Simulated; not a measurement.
Results of RPBE (plane waves, PAW) for 1T (CdI2-type) HfS₂.

Numerical settings: plane-wave cutoff 520 eV, 12×12×6 k mesh (along the axes of the cell as run), Fermi–Dirac smearing 0.01 eV, scalar-relativistic PAW data made under PBE.

Properties against volume:

Shape and atoms are relaxed at each volume.

```json
[
 {"V (Å³/atom)": "28.992", "P (GPa)": "0.10", "direct gap at Γ (eV)": "2.154", "smallest gap on the k mesh (eV)": "1.412", "c (Å)": "7.394"},
 {"V (Å³/atom)": "29.596", "P (GPa)": "0.05", "direct gap at Γ (eV)": "2.155", "smallest gap on the k mesh (eV)": "1.419", "c (Å)": "7.543"},
 {"V (Å³/atom)": "30.200", "P (GPa)": "0.00", "direct gap at Γ (eV)": "2.155", "smallest gap on the k mesh (eV)": "1.427", "c (Å)": "7.691"},
 {"V (Å³/atom)": "30.804", "P (GPa)": "-0.02", "direct gap at Γ (eV)": "2.156", "smallest gap on the k mesh (eV)": "1.432", "c (Å)": "7.842"},
 {"V (Å³/atom)": "31.408", "P (GPa)": "-0.05", "direct gap at Γ (eV)": "2.156", "smallest gap on the k mesh (eV)": "1.436", "c (Å)": "7.993"}
]
```

The fundamental gap (1.43 eV at the equilibrium volume, with added k points) lies elsewhere than Γ–Γ.

Measured, for comparison: band gap 1.8 eV (temperature not stated, not corrected to a static lattice, fundamental, indirect, our sources range from 1.80 to 1.96; as tabulated in Rybak et al. (2022), arXiv:2210.12074).

Note: RPBE has no dispersion term and hardly binds the layers, so the relaxed cell lies far above the measured volume, with c much too long. All volumes in the table are those of this overexpanded crystal, and so are the gaps set beside the measured one.

Spin–orbit coupling is not included.
